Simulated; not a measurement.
# AlSiH4 (doublet): trial inputs and their diagnosis at distance Al1–H4 along a hydrogen transfer = 2.275 Å

2 inputs are run for AlSiH4 (doublet) as typed; the log has to tell whether the result can be used and what must change.

Computed with an electronic-structure code, Gaussian basis. Level: the settings change from run to run.

## Step 1: The system

The geometry derives from fragments relaxed apart (PBE0/def2-TZVP) and kept rigid, so it is no stationary point. A hydrogen atom is moved between rigid fragments.

6 atoms, charge 0, spin multiplicity 2.

Atoms are counted from 1 here; the program's logs count them from 0.

Bond lengths: Al1–H2 1.586 Å, Al1–H3 1.586 Å, H4–Si5 1.555 Å, Si5–H6 1.532 Å. Angles: H2–Al1–H3 120.0°, H4–Si5–H6 105.0°.

## Step 2: Attempt 1

Input file in.yaml:

```yaml
crystal:
  periodic: [false, false, false]
  atoms:
    - {symbol: Al, position_ang: [-1.903966, 0.025233, 0.000000]}
    - {symbol: H, position_ang: [-2.696889, 1.398618, 0.000000]}
    - {symbol: H, position_ang: [-2.696890, -1.348151, 0.000000]}
    - {symbol: H, position_ang: [0.371034, 0.025233, 0.000000]}
    - {symbol: Si, position_ang: [1.926034, 0.025233, 0.000000]}
    - {symbol: H, position_ang: [2.322469, -1.454280, 0.000000]}
basis:
  gaussian: {orbitals: "6-31G*"}
magnetization: {spin_polarized: false, initial_magnetization: 1}
correlation: {method: ccsd_t, frozen_orbitals: {Al: 0}}
scf: {lower_state_search: off}
output: {forces: true}
```

The run is started by

```
$ dft run in.yaml --threads 1 --pin off --events-out ev --progress --plain --max-ram 2393MiB
```

What it wrote:

```text
Functional definition: HF
  name "HF"
  cite "Fock, Z. Phys. 61, 126 (1930) doi:10.1007/BF01340294"
  parent pbe
  exchange = exact_x
  correlation = 0
these checks for a lower state are left out or cut short: starts, cluster_reference, orbital_swaps, neighbouring_geometries, increment
Error: "frozen_orbitals" has no count for H
```

Run time: 0.03 s. Hardware: 1 thread of Arm Neoverse V1, shared host.

What is wrong: The run was refused. The frozen-orbital counts are incomplete or too large. Cure: leave frozen_orbitals out, or give each element a count that its core has.

## Step 3: Attempt 2

Input file in.yaml:

```yaml
crystal:
  periodic: [false, false, false]
  atoms:
    - {symbol: Al, position_ang: [-1.903966, 0.025233, 0.000000]}
    - {symbol: H, position_ang: [-2.696889, 1.398618, 0.000000]}
    - {symbol: H, position_ang: [-2.696890, -1.348151, 0.000000]}
    - {symbol: H, position_ang: [0.371034, 0.025233, 0.000000]}
    - {symbol: Si, position_ang: [1.926034, 0.025233, 0.000000]}
    - {symbol: H, position_ang: [2.322469, -1.454280, 0.000000]}
basis:
  gaussian: {orbitals: 6-31G}
magnetization: {spin_polarized: false, initial_magnetization: 1}
correlation: {method: sc_nevpt2, electrons: outside_noble_gas}
```

The command is unchanged.

What it wrote:

```text
Error: this correlation method needs an active space: name one as the reference
```

Wall time 0.03 s (1 thread of Arm Neoverse V1, shared host).

Diagnosis: The run was refused. This method needs an active space and has none. To mend it, add an active_space block.

## Step 4: How the runs ended

```tsv
attempt	level	ended	cause	time
1	CCSD(T) on ROHF/6-31G*	refused	the frozen-orbital counts are incomplete or too large	0.03 s
2	'sc_nevpt2'/6-31G	refused	this method needs an active space and has none	0.03 s
```

2 refused.
